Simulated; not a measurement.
# C₆H₄F₂: single points with varied inputs

How do the results and run time of C₆H₄F₂ respond when the settings are drawn wide?

Program: an electronic-structure code, Gaussian basis. Level of theory: the settings change from run to run. These are calculated values, not measurements.

### 1 The geometry

An earlier PBE0-D4 in a triple-zeta def2 set relaxation fixed the geometry.

SMILES `Fc1ccc(F)cc1`, 12 atoms, charge 0, spin multiplicity 1.

Atoms are counted from 1 here; the program's logs count them from 0.

Bond lengths: F1–C2 1.339 Å, C2–C3 1.381 Å, C2–C8 1.381 Å, C3–C4 1.386 Å, C3–H9 1.083 Å, C4–C5 1.381 Å, C4–H10 1.083 Å, C5–F6 1.339 Å, C5–C7 1.381 Å, C7–C8 1.386 Å, C7–H11 1.083 Å, C8–H12 1.083 Å. Angles: F1–C2–C3 119.0°, F1–C2–C8 119.0°, C3–C2–C8 122.1°, C2–C3–C4 119.0°, C2–C3–H9 119.7°, C4–C3–H9 121.3°, C3–C4–C5 119.0°, C3–C4–H10 121.3°, C5–C4–H10 119.7°, C4–C5–F6 119.0°, C4–C5–C7 122.1°, F6–C5–C7 119.0°, C5–C7–C8 119.0°, C5–C7–H11 119.7°, C8–C7–H11 121.3°, C2–C8–C7 119.0°, C2–C8–H12 119.7°, C7–C8–H12 121.3°.

### 2 PBE/cc-pVTZ-DK

Options: atoms shaken by 0.03 Å, density fitting with cc-pVTZ-jkfit, the search for lower states set to full.

File in.yaml:

```yaml
crystal:
  periodic: [false, false, false]
  atoms:
    - {symbol: F, position_ang: [0.809356, -1.467445, 2.076724]}
    - {symbol: C, position_ang: [0.474790, -0.755607, 1.081896]}
    - {symbol: C, position_ang: [0.746602, 0.604303, 1.046094]}
    - {symbol: C, position_ang: [0.283051, 1.405739, 0.027950]}
    - {symbol: C, position_ang: [-0.439662, 0.733311, -1.047476]}
    - {symbol: F, position_ang: [-0.799825, 1.539811, -2.129502]}
    - {symbol: C, position_ang: [-0.718862, -0.595906, -1.037840]}
    - {symbol: C, position_ang: [-0.299248, -1.346533, 0.049832]}
    - {symbol: H, position_ang: [1.259821, 1.079574, 1.851869]}
    - {symbol: H, position_ang: [0.521229, 2.371891, -0.039284]}
    - {symbol: H, position_ang: [-1.275106, -0.991667, -1.836815]}
    - {symbol: H, position_ang: [-0.565180, -2.437911, 0.125713]}
basis:
  gaussian: {orbitals: cc-pVTZ-DK, fitting: {mean_field: cc-pVTZ-jkfit}}
hamiltonian: {xc: {name: PBE}}
scf: {lower_state_search: full}
output: {forces: true}
```

Launch:

```console
$ dft run in.yaml --threads 2 --pin off --events-out ev --progress --plain --max-ram 22528MiB --backend cuda --devices 0, --max-vram 18GiB
```

The program printed:

```text
Functional definition: PBE
  name "PBE"
  cite "Perdew, Burke & Ernzerhof, Phys. Rev. Lett. 77, 3865 (1996) doi:10.1103/PhysRevLett.77.3865"
  parent pbe
  parameter kappa = 0.804
  parameter beta = 0.06672455060314922
  exchange = pbe_x(kappa = kappa, mu = beta*pi^2/3)
  correlation = pbe_c(beta = beta)
752 factors; integrals over basis functions are off by at most 8.3e-1 eV
mean field evaluation 1: about -11705.8906 eV, gradient 7.3e1 eV
mean field evaluation 2: about -11705.8872 eV, gradient 7.3e1 eV
mean field evaluation 4: about -11717.3648 eV, gradient 2.6e1 eV
mean field evaluation 8: about -11718.3752 eV, gradient 3.5e-1 eV
mean field evaluation 16: about -11718.3756 eV, gradient 3.8e-4 eV
mean field -11718.37555617 eV, -430.6423586890 hartree, gradient 5.5e-5 eV, S^2 0.000000; 0 other end points of the search recorded, 0 dependent functions left out
the calculation of the forces begins
reference -11718.37559012 eV, -430.6423599366 hartree; 29, 29 occupied and 267, 267 virtual orbitals, 752 factors
Total energy: -11718.37559012 eV, -430.6423599366 hartree
Relativity: scalar
Atom 0 at     0.809356    -1.467445     2.076724 Å, force     1.307398    -2.151837     3.140440 eV/Å
Atom 1 at     0.474790    -0.755607     1.081896 Å, force    -2.252687     1.278841    -3.736140 eV/Å
Atom 2 at     0.746602     0.604303     1.046094 Å, force    -0.142136     0.221010     0.146617 eV/Å
Atom 3 at     0.283051     1.405739     0.027950 Å, force    -1.906499    -5.113077    -2.082830 eV/Å
Atom 4 at    -0.439662     0.733311    -1.047476 Å, force     1.286413     3.331424     0.661217 eV/Å
Atom 5 at    -0.799825     1.539811    -2.129502 Å, force     0.110186    -0.900667     0.869996 eV/Å
Atom 6 at    -0.718862    -0.595906    -1.037840 Å, force     0.233145     0.172375     0.671791 eV/Å
Atom 7 at    -0.299248    -1.346533     0.049832 Å, force     0.462082    -1.164887     0.946666 eV/Å
Atom 8 at     1.259821     1.079574     1.851869 Å, force     0.562770     0.152004     0.734849 eV/Å
Atom 9 at     0.521229     2.371891    -0.039284 Å, force     0.744775     3.906849    -0.266567 eV/Å
Atom 10 at    -1.275106    -0.991667    -1.836815 Å, force    -0.729918    -0.755474    -1.033460 eV/Å
Atom 11 at    -0.565180    -2.437911     0.125713 Å, force     0.324473     1.023439    -0.052579 eV/Å
Dipole moment:     0.039075    -0.080842     0.124145 e Å
```

Run time: 2 s. Hardware: 1 × H100 (card shared with other runs) with 2 threads of AMD EPYC 7R13, shared host; peak host memory 0.82 GiB.

Largest force 5.841 eV/Å, dipole 0.74 D.

### 3 PBE/6-31G

File in.yaml:

```yaml
crystal:
  periodic: [false, false, false]
  atoms:
    - {symbol: F, position_ang: [0.824608, -1.511637, 2.090420]}
    - {symbol: C, position_ang: [0.418971, -0.764507, 1.055472]}
    - {symbol: C, position_ang: [0.729702, 0.581193, 1.039322]}
    - {symbol: C, position_ang: [0.309820, 1.354570, -0.031998]}
    - {symbol: C, position_ang: [-0.406150, 0.755289, -1.049825]}
    - {symbol: F, position_ang: [-0.811780, 1.502417, -2.084778]}
    - {symbol: C, position_ang: [-0.716886, -0.590408, -1.033670]}
    - {symbol: C, position_ang: [-0.297005, -1.363787, 0.037650]}
    - {symbol: H, position_ang: [1.293038, 1.011922, 1.857371]}
    - {symbol: H, position_ang: [0.532469, 2.412816, -0.083221]}
    - {symbol: H, position_ang: [-1.280227, -1.021134, -1.851718]}
    - {symbol: H, position_ang: [-0.519660, -2.422031, 0.088874]}
basis:
  gaussian: {orbitals: 6-31G}
hamiltonian: {xc: {name: PBE}}
output: {forces: true}
```

Launch:

```console
$ dft run in.yaml --threads 2 --pin off --events-out ev --progress --plain --max-ram 22528MiB --backend cpu
```

The program printed:

```text
Functional definition: PBE
  name "PBE"
  cite "Perdew, Burke & Ernzerhof, Phys. Rev. Lett. 77, 3865 (1996) doi:10.1103/PhysRevLett.77.3865"
  parent pbe
  parameter kappa = 0.804
  parameter beta = 0.06672455060314922
  exchange = pbe_x(kappa = kappa, mu = beta*pi^2/3)
  correlation = pbe_c(beta = beta)
1040 factors; integrals over basis functions are off by at most 2.1e-4 eV
mean field evaluation 1: about -11697.7674 eV, gradient 5.3e1 eV
mean field evaluation 2: about -11693.4306 eV, gradient 6.6e1 eV
mean field evaluation 4: about -11704.8511 eV, gradient 3.4e0 eV
mean field evaluation 8: about -11704.8340 eV, gradient 1.9e-2 eV
mean field -11704.83400838 eV, -430.1447159867 hartree, gradient 5.9e-5 eV, S^2 0.000000; 0 other end points of the search recorded, 0 dependent functions left out
the calculation of the forces begins
reference -11704.83402912 eV, -430.1447167485 hartree; 29, 29 occupied and 51, 51 virtual orbitals, 1040 factors
Total energy: -11704.83402912 eV, -430.1447167485 hartree
Atom 0 at     0.824608    -1.511637     2.090420 Å, force     0.758182    -1.396505     1.934509 eV/Å
Atom 1 at     0.418971    -0.764507     1.055472 Å, force    -0.381088     0.701956    -0.972399 eV/Å
Atom 2 at     0.729702     0.581193     1.039322 Å, force     0.312862     0.426007     0.375577 eV/Å
Atom 3 at     0.309820     1.354570    -0.031998 Å, force     0.223673     0.590438     0.147847 eV/Å
Atom 4 at    -0.406150     0.755289    -1.049825 Å, force     0.381064    -0.701953     0.972419 eV/Å
Atom 5 at    -0.811780     1.502417    -2.084778 Å, force    -0.758165     1.396481    -1.934481 eV/Å
Atom 6 at    -0.716886    -0.590408    -1.033670 Å, force    -0.312894    -0.426028    -0.375637 eV/Å
Atom 7 at    -0.297005    -1.363787     0.037650 Å, force    -0.223658    -0.590370    -0.147861 eV/Å
Atom 8 at     1.293038     1.011922     1.857371 Å, force     0.164206     0.127892     0.237438 eV/Å
Atom 9 at     0.532469     2.412816    -0.083221 Å, force     0.066151     0.308459    -0.012696 eV/Å
Atom 10 at    -1.280227    -1.021134    -1.851718 Å, force    -0.164190    -0.127896    -0.237420 eV/Å
Atom 11 at    -0.519660    -2.422031     0.088874 Å, force    -0.066144    -0.308481     0.012704 eV/Å
Dipole moment:    -0.000002    -0.000001     0.000003 e Å
```

Run time: 1.9 s. Hardware: 2 threads of AMD EPYC 7R13, shared host.

Largest force 2.503 eV/Å, dipole 0.00 D.

### 4 wB97X/cc-pVTZ-DK

This run has coordinates scaled by 1.25.

File in.yaml:

```yaml
crystal:
  periodic: [false, false, false]
  atoms:
    - {symbol: F, position_ang: [1.030760, -1.889546, 2.613025]}
    - {symbol: C, position_ang: [0.523714, -0.955634, 1.319341]}
    - {symbol: C, position_ang: [0.912127, 0.726491, 1.299152]}
    - {symbol: C, position_ang: [0.387275, 1.693212, -0.039998]}
    - {symbol: C, position_ang: [-0.507687, 0.944111, -1.312281]}
    - {symbol: F, position_ang: [-1.014724, 1.878021, -2.605972]}
    - {symbol: C, position_ang: [-0.896107, -0.738010, -1.292088]}
    - {symbol: C, position_ang: [-0.371256, -1.704734, 0.047063]}
    - {symbol: H, position_ang: [1.616298, 1.264902, 2.321714]}
    - {symbol: H, position_ang: [0.665586, 3.016020, -0.104027]}
    - {symbol: H, position_ang: [-1.600284, -1.276418, -2.314647]}
    - {symbol: H, position_ang: [-0.649574, -3.027539, 0.111093]}
basis:
  gaussian: {orbitals: cc-pVTZ-DK}
hamiltonian: {xc: {name: wB97X}}
```

Launch:

```console
$ dft run in.yaml --threads 2 --pin off --events-out ev --progress --plain --max-ram 22528MiB --backend cuda --devices 0, --max-vram 18GiB
```

The program printed:

```text
Functional definition: wB97X
  name "wB97X"
  cite "Chai & Head-Gordon, J. Chem. Phys. 128, 084106 (2008) doi:10.1063/1.2834918"
  cite "Becke, J. Chem. Phys. 107, 8554 (1997) doi:10.1063/1.475007"
  parameter omega = 0.3/bohr
  parameter cx = 0.157706
  parameter cx1 = 0.726479
  parameter cx2 = 1.04760
  parameter cx3 = -5.70635
  parameter cx4 = 13.2794
  parameter css1 = -4.33879
  parameter css2 = 18.2308
  parameter css3 = -31.7430
  parameter css4 = 17.2901
  parameter cos1 = 2.37031
  parameter cos2 = -11.3995
  parameter cos3 = 6.58405
  parameter cos4 = -3.78132
  # The coefficients of nought are those of the uniform gas.
  exchange = spin_sum(e_x_unif_sr(omega)*poly(b97_u_x, 1 - cx, cx1, cx2, cx3, cx4)) + cx*exact_x_sr(omega)
      + exact_x_lr(omega)
  correlation = spin_sum(e_c_pw_same_spin*poly(b97_u_same, 1, css1, css2, css3, css4))
      + integral(e_c_pw_opposite_spin*poly(b97_u_opposite, 1, cos1, cos2, cos3, cos4))
1522 factors; their error is unknown
371 factors; integrals over basis functions are off by at most 1.1e-5 eV
mean field evaluation 1: about -11707.8126 eV, gradient 4.3e1 eV
mean field evaluation 2: about -11705.2432 eV, gradient 6.8e1 eV
mean field evaluation 4: about -11711.7659 eV, gradient 2.4e0 eV
mean field evaluation 8: about -11711.7887 eV, gradient 9.6e-2 eV
mean field evaluation 16: about -11711.7645 eV, gradient 2.4e-4 eV
mean field -11711.76454972 eV, -430.3994086830 hartree, gradient 3.4e-5 eV, S^2 0.000000; 0 other end points of the search recorded, 0 dependent functions left out
reference -11711.76451783 eV, -430.3994075112 hartree; 29, 29 occupied and 267, 267 virtual orbitals, 1522 factors
Total energy: -11711.76451783 eV, -430.3994075112 hartree
Relativity: scalar
```

It took 2.4 s on 1 × H100 (card shared with other runs) with 2 threads of AMD EPYC 7R13, shared host; peak host memory 0.92 GiB.

### 5 SVWN5/aug-pcseg-2

File in.yaml:

```yaml
crystal:
  periodic: [false, false, false]
  atoms:
    - {symbol: F, position_ang: [0.824608, -1.511637, 2.090420]}
    - {symbol: C, position_ang: [0.418971, -0.764507, 1.055472]}
    - {symbol: C, position_ang: [0.729702, 0.581193, 1.039322]}
    - {symbol: C, position_ang: [0.309820, 1.354570, -0.031998]}
    - {symbol: C, position_ang: [-0.406150, 0.755289, -1.049825]}
    - {symbol: F, position_ang: [-0.811780, 1.502417, -2.084778]}
    - {symbol: C, position_ang: [-0.716886, -0.590408, -1.033670]}
    - {symbol: C, position_ang: [-0.297005, -1.363787, 0.037650]}
    - {symbol: H, position_ang: [1.293038, 1.011922, 1.857371]}
    - {symbol: H, position_ang: [0.532469, 2.412816, -0.083221]}
    - {symbol: H, position_ang: [-1.280227, -1.021134, -1.851718]}
    - {symbol: H, position_ang: [-0.519660, -2.422031, 0.088874]}
basis:
  gaussian: {orbitals: aug-pcseg-2}
hamiltonian: {xc: {name: SVWN5}}
output: {forces: true}
```

Same command.

The program printed:

```text
Functional definition: SVWN5
  name "SVWN5"
  cite "Dirac, Proc. Camb. Phil. Soc. 26, 376 (1930) doi:10.1017/S0305004100016108"
  cite "Slater, Phys. Rev. 81, 385 (1951) doi:10.1103/PhysRev.81.385"
  cite "Vosko, Wilk & Nusair, Can. J. Phys. 58, 1200 (1980) doi:10.1139/p80-159"
  exchange = slater_x
  correlation = vwn5_c
1846 factors; their error is unknown
mean field evaluation 1: about -11616.3523 eV, gradient 8.6e1 eV
mean field evaluation 2: about -11582.9872 eV, gradient 1.4e2 eV
mean field evaluation 4: about -11633.6041 eV, gradient 1.5e1 eV
mean field evaluation 8: about -11633.9105 eV, gradient 3.2e-1 eV
mean field evaluation 16: about -11633.8174 eV, gradient 4.5e-4 eV
mean field -11633.81740704 eV, -427.5349040242 hartree, gradient 3.6e-5 eV, S^2 0.000000; 0 other end points of the search recorded, 3 dependent functions left out
the calculation of the forces begins
reference -11633.81747546 eV, -427.5349065385 hartree; 29, 29 occupied and 428, 428 virtual orbitals, 1846 factors
Total energy: -11633.81747546 eV, -427.5349065385 hartree
Atom 0 at     0.824608    -1.511637     2.090420 Å, force    -0.030072     0.055353    -0.076657 eV/Å
Atom 1 at     0.418971    -0.764507     1.055472 Å, force     0.007493    -0.013741     0.019002 eV/Å
Atom 2 at     0.729702     0.581193     1.039322 Å, force    -0.211132    -0.144901    -0.313516 eV/Å
Atom 3 at     0.309820     1.354570    -0.031998 Å, force    -0.074560    -0.396288     0.034756 eV/Å
Atom 4 at    -0.406150     0.755289    -1.049825 Å, force    -0.007512     0.013742    -0.018983 eV/Å
Atom 5 at    -0.811780     1.502417    -2.084778 Å, force     0.030074    -0.055369     0.076687 eV/Å
Atom 6 at    -0.716886    -0.590408    -1.033670 Å, force     0.211107     0.144877     0.313457 eV/Å
Atom 7 at    -0.297005    -1.363787     0.037650 Å, force     0.074582     0.396351    -0.034769 eV/Å
Atom 8 at     1.293038     1.011922     1.857371 Å, force     0.181711     0.126577     0.269058 eV/Å
Atom 9 at     0.532469     2.412816    -0.083221 Å, force     0.065200     0.341137    -0.028165 eV/Å
Atom 10 at    -1.280227    -1.021134    -1.851718 Å, force    -0.181696    -0.126580    -0.269041 eV/Å
Atom 11 at    -0.519660    -2.422031     0.088874 Å, force    -0.065194    -0.341158     0.028172 eV/Å
Dipole moment:    -0.000002    -0.000000     0.000002 e Å
```

Wall time 4.9 s (1 × H100 (card shared with other runs) with 2 threads of AMD EPYC 7R13, shared host); peak host memory 1.2 GiB.

Largest force 0.405 eV/Å, dipole 0.00 D.

### 6 wB97X-V/def2-mTZVP

in.yaml: that of step 5 with these lines changed.

```diff
@@ -16,4 +16,4 @@
 basis:
-  gaussian: {orbitals: aug-pcseg-2}
-hamiltonian: {xc: {name: SVWN5}}
+  gaussian: {orbitals: def2-mTZVP}
+hamiltonian: {xc: {name: wB97X-V}}
 output: {forces: true}
```

Launch:

```console
$ dft run in.yaml --threads 2 --pin off --events-out ev --progress --plain --max-ram 22528MiB --backend cpu
```

The program printed:

```text
Functional definition: wB97X-V
  name "wB97X-V"
  cite "Mardirossian & Head-Gordon, Phys. Chem. Chem. Phys. 16, 9904 (2014) doi:10.1039/C3CP54374A"
  cite "Becke, J. Chem. Phys. 107, 8554 (1997) doi:10.1063/1.475007"
  cite "Vydrov & Van Voorhis, J. Chem. Phys. 133, 244103 (2010) doi:10.1063/1.3521275"
  parameter omega = 0.3/bohr
  parameter cx = 0.167
  parameter cx1 = 0.603
  parameter cx2 = 1.194
  parameter css0 = 0.556
  parameter css1 = -0.257
  parameter cos0 = 1.219
  parameter cos1 = -1.850
  parameter b = 6.0
  parameter c = 0.01
  exchange = spin_sum(e_x_unif_sr(omega)*poly(b97_u_x, 1 - cx, cx1, cx2)) + cx*exact_x_sr(omega) + exact_x_lr(omega)
  correlation = spin_sum(e_c_pw_same_spin*poly(b97_u_same, css0, css1))
      + integral(e_c_pw_opposite_spin*poly(b97_u_opposite, cos0, cos1)) + vv10(b, c)
1490 factors; integrals over basis functions are off by at most 1.2e-3 eV
353 factors; integrals over basis functions are off by at most 4.1e-6 eV
mean field evaluation 1: about -11716.7889 eV, gradient 4.4e1 eV
mean field evaluation 2: about -11719.2807 eV, gradient 2.8e1 eV
mean field evaluation 4: about -11720.7227 eV, gradient 1.6e0 eV
mean field evaluation 8: about -11720.9578 eV, gradient 1.2e-1 eV
mean field evaluation 16: about -11720.9579 eV, gradient 2.2e-5 eV
mean field -11720.95785828 eV, -430.7372565412 hartree, gradient 2.2e-5 eV, S^2 0.000000; 0 other end points of the search recorded, 0 dependent functions left out
the calculation of the forces begins
reference -11720.95785643 eV, -430.7372564731 hartree; 29, 29 occupied and 135, 135 virtual orbitals, 1490 factors
Total energy: -11720.95785643 eV, -430.7372564731 hartree
Atom 0 at     0.824608    -1.511637     2.090420 Å, force     0.172656    -0.318048     0.440593 eV/Å
Atom 1 at     0.418971    -0.764507     1.055472 Å, force    -0.111102     0.204685    -0.283565 eV/Å
Atom 2 at     0.729702     0.581193     1.039322 Å, force     0.057647     0.054698     0.079265 eV/Å
Atom 3 at     0.309820     1.354570    -0.031998 Å, force     0.028501     0.108533     0.004752 eV/Å
Atom 4 at    -0.406150     0.755289    -1.049825 Å, force     0.111082    -0.204684     0.283583 eV/Å
Atom 5 at    -0.811780     1.502417    -2.084778 Å, force    -0.172651     0.318030    -0.440562 eV/Å
Atom 6 at    -0.716886    -0.590408    -1.033670 Å, force    -0.057679    -0.054725    -0.079326 eV/Å
Atom 7 at    -0.297005    -1.363787     0.037650 Å, force    -0.028482    -0.108463    -0.004764 eV/Å
Atom 8 at     1.293038     1.011922     1.857371 Å, force     0.037551     0.027123     0.055171 eV/Å
Atom 9 at     0.532469     2.412816    -0.083221 Å, force     0.013990     0.070477    -0.004888 eV/Å
Atom 10 at    -1.280227    -1.021134    -1.851718 Å, force    -0.037533    -0.027128    -0.055155 eV/Å
Atom 11 at    -0.519660    -2.422031     0.088874 Å, force    -0.013981    -0.070499     0.004895 eV/Å
Dipole moment:    -0.000002     0.000000     0.000002 e Å
```

Wall time 12 s (2 threads of AMD EPYC 7R13, shared host); peak memory 0.64 GiB.

Largest force 0.570 eV/Å, dipole 0.00 D.

### 7 SPW92/def2-mTZVPP

Set apart from the defaults: high accuracy.

in.yaml: that of step 6 with these lines changed.

```diff
@@ -16,4 +16,5 @@
 basis:
-  gaussian: {orbitals: def2-mTZVP}
-hamiltonian: {xc: {name: wB97X-V}}
+  gaussian: {orbitals: def2-mTZVPP}
+hamiltonian: {xc: {name: SPW92}}
+accuracy: high
 output: {forces: true}
```

The command is unchanged.

The program printed:

```text
Functional definition: SPW92
  name "SPW92"
  cite "Dirac, Proc. Camb. Phil. Soc. 26, 376 (1930) doi:10.1017/S0305004100016108"
  cite "Slater, Phys. Rev. 81, 385 (1951) doi:10.1103/PhysRev.81.385"
  cite "Perdew & Wang, Phys. Rev. B 45, 13244 (1992) doi:10.1103/PhysRevB.45.13244"
  exchange = slater_x
  correlation = pw_c
3880 factors; integrals over basis functions are off by at most 5.6e-8 eV
mean field evaluation 1: about -11618.9890 eV, gradient 7.7e1 eV
mean field evaluation 2: about -11600.8174 eV, gradient 1.2e2 eV
mean field evaluation 4: about -11632.8418 eV, gradient 1.1e1 eV
mean field evaluation 8: about -11632.9821 eV, gradient 7.0e-1 eV
mean field evaluation 16: about -11632.9832 eV, gradient 2.3e-5 eV
mean field -11632.98318047 eV, -427.5042467632 hartree, gradient 3.0e-8 eV, S^2 0.000000; 0 other end points of the search recorded, 0 dependent functions left out
the calculation of the forces begins
reference -11632.98318366 eV, -427.5042468802 hartree; 29, 29 occupied and 153, 153 virtual orbitals, 3880 factors
Total energy: -11632.98318366 eV, -427.5042468802 hartree
Atom 0 at     0.824608    -1.511637     2.090420 Å, force     0.001572    -0.002931     0.004080 eV/Å
Atom 1 at     0.418971    -0.764507     1.055472 Å, force    -0.008646     0.015979    -0.022166 eV/Å
Atom 2 at     0.729702     0.581193     1.039322 Å, force    -0.197185    -0.127404    -0.296154 eV/Å
Atom 3 at     0.309820     1.354570    -0.031998 Å, force    -0.065392    -0.369995     0.039946 eV/Å
Atom 4 at    -0.406150     0.755289    -1.049825 Å, force     0.008628    -0.015978     0.022182 eV/Å
Atom 5 at    -0.811780     1.502417    -2.084778 Å, force    -0.001569     0.002914    -0.004049 eV/Å
Atom 6 at    -0.716886    -0.590408    -1.033670 Å, force     0.197158     0.127377     0.296095 eV/Å
Atom 7 at    -0.297005    -1.363787     0.037650 Å, force     0.065414     0.370061    -0.039958 eV/Å
Atom 8 at     1.293038     1.011922     1.857371 Å, force     0.208713     0.145291     0.309084 eV/Å
Atom 9 at     0.532469     2.412816    -0.083221 Å, force     0.074838     0.391835    -0.032445 eV/Å
Atom 10 at    -1.280227    -1.021134    -1.851718 Å, force    -0.208698    -0.145293    -0.309068 eV/Å
Atom 11 at    -0.519660    -2.422031     0.088874 Å, force    -0.074833    -0.391856     0.032452 eV/Å
Dipole moment:    -0.000002     0.000000     0.000002 e Å
```

Run time: 14 s. Hardware: 2 threads of AMD EPYC 7R13, shared host; peak memory 0.92 GiB.

Largest force 0.400 eV/Å, dipole 0.00 D.

(Part 1 of 2 ends here.)
